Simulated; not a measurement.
**AlBH₂ (singlet): trial inputs and their diagnosis at distance B1–H3 = 1.107 Å**

2 inputs are run for AlBH₂ (singlet) as typed; the log has to tell whether the result can be used and what must change.

Program: an electronic-structure code, Gaussian basis. Level of theory: the settings change from run to run. These are calculated values, not measurements.

12 further runs of the same task are left out: 7 that didn't finish, 5 set aside as unsound or not needed.

### Step 1. The geometry

The geometry derives from a PBE0/def2-TZVP stationary point (not a proven minimum). One bond is set to the value named and the two fragments are kept rigid.

4 atoms, charge 0, spin multiplicity 1.

Atoms are counted from 1 here; the program's logs count them from 0.

Bond lengths: B1–Al2 2.240 Å, B1–H3 1.107 Å, B1–H4 1.206 Å. Angles: Al2–B1–H3 123.6°, Al2–B1–H4 123.6°, H3–B1–H4 112.9°.

### Step 2. Try 1

in.yaml

```yaml
crystal:
  periodic: [false, false, false]
  atoms:
    - {symbol: B, position_ang: [0.000000, 0.002088, 1.486171]}
    - {symbol: Al, position_ang: [0.000000, 0.002088, -0.754280]}
    - {symbol: H, position_ang: [0.000000, 0.924585, 2.098093]}
    - {symbol: H, position_ang: [0.000000, -1.002892, 2.152807]}
basis:
  gaussian: {orbitals: cc-pVDZ}
magnetization: {spin_polarized: false}
hamiltonian: {pseudopotentials: {relativity: none}}
correlation: {method: mp4, electrons: valence}
output: {forces: true}
```

Launch:

```
> dft run in.yaml --threads 1 --pin off --events-out ev --progress --plain --max-ram 2393MiB
```

The program printed:

```text
Error: YAML parse error: error: line 12 column 23: unknown variant `mp4`, expected one of mp2, rpa, ccsd, ccsd_t, bccd, bccd_t, ccsdt, ccsdt_q, ccsdt_q_b, ccsdtq, fci, sc_nevpt2, fic_nevpt4_sd, fic_mrcisd_q, fic_mrcisd_q_relaxed
  --> <input>:12:23
   |
10 | magnetization: {spin_polarized: false}
11 | hamiltonian: {pseudopotentials: {relativity: none}}
12 | correlation: {method: mp4, electrons: valence}
   |                       ^ unknown variant `mp4`, expected one of mp2, rpa, ccsd, ccsd_t, bccd, bccd_t, ccsdt, ccsdt_q, ccsdt_q_b, ccsdtq, fci, sc_nevpt2, fic_nevpt4_sd, fic_mrcisd_q, fic_mrcisd_q_relaxed
13 | output: {forces: true}
   |
```

It took 0.03 s on 1 thread of Arm Neoverse V1, shared host.

Diagnosis: The run was refused. The method's name isn't one that the program knows. Cure: name one from the list in the message.

### Step 3. Try 2

in.yaml

```yaml
crystal:
  periodic: [false, false, false]
  atoms:
    - {symbol: B, position_ang: [0.000000, 0.003946, 2.808417]}
    - {symbol: Al, position_ang: [0.000000, 0.003946, -1.425363]}
    - {symbol: H, position_ang: [0.000000, 1.747188, 3.964766]}
    - {symbol: H, position_ang: [0.000000, -1.895165, 4.068159]}
basis:
  gaussian: {orbitals: STO-3G}
correlation: {method: sc_nevpt2, electrons: outside_noble_gas, active_space: {window: {electrons: 8, orbitals: 6}, states: [{multiplicity: 1, weights: [0.5, 1]}, {multiplicity: 3, weights: [1]}], root: 1}}
```

Same command.

The program printed (excerpt; [...] marks lines left out):

```text
Functional definition: HF
  name "HF"
  cite "Fock, Z. Phys. 61, 126 (1930) doi:10.1007/BF01340294"
  parent pbe
[...]
231 factors; integrals over basis functions are off by at most 4.1e-8 eV
[...]
mean field -7180.12605875 eV, -263.8647657949 hartree, gradient 3.9e-6 eV, S^2 0.000000; 0 other end points of the search recorded, 0 dependent functions left out; unrestricted orbitals would lower it
reference -7180.12605875 eV, -263.8647657949 hartree; 10, 10 occupied and 6, 6 virtual orbitals, 231 factors
state -7181.93077359 eV, -263.9310878419 hartree
state -7181.86567449 eV, -263.9286954940 hartree
state -7181.93077359 eV, -263.9310878419 hartree; corrected -7183.18960667 eV, -263.9773491044 hartree
state -7181.86567449 eV, -263.9286954940 hartree; corrected -7183.11172286 eV, -263.9744869272 hartree
state -7181.89974357 eV, -263.9299475096 hartree
state -7181.89974357 eV, -263.9299475096 hartree; corrected -7183.14782796 eV, -263.9758137649 hartree
Total energy: -7183.11172286 eV, -263.9744869272 hartree
```

Wall time 0.39 s (1 thread of Arm Neoverse V1, shared host).

What is wrong: The run converged, which proves nothing about the input. The coordinates are scaled by the bohr-ångström factor. The shortest distance is 2.09 Å, against 1.11 Å in the geometry of step 1. Its energy belongs to another geometry. Fix: restore the coordinates in ångström.

### Step 4. Summary

| try | level | ended | cause | time |
| --- | --- | --- | --- | --- |
| 1 | 'mp4'/cc-pVDZ | refused | the method's name isn't one that the program knows | 0.03 s |
| 2 | NEVPT2(8,6)/STO-3G | converged | the coordinates are scaled by the bohr-ångström factor | 0.39 s |

1 refused, 1 converged. The input that converges on a wrong geometry or spin is the dangerous one: no error points at it, so geometry and ⟨S²⟩ have to be checked.
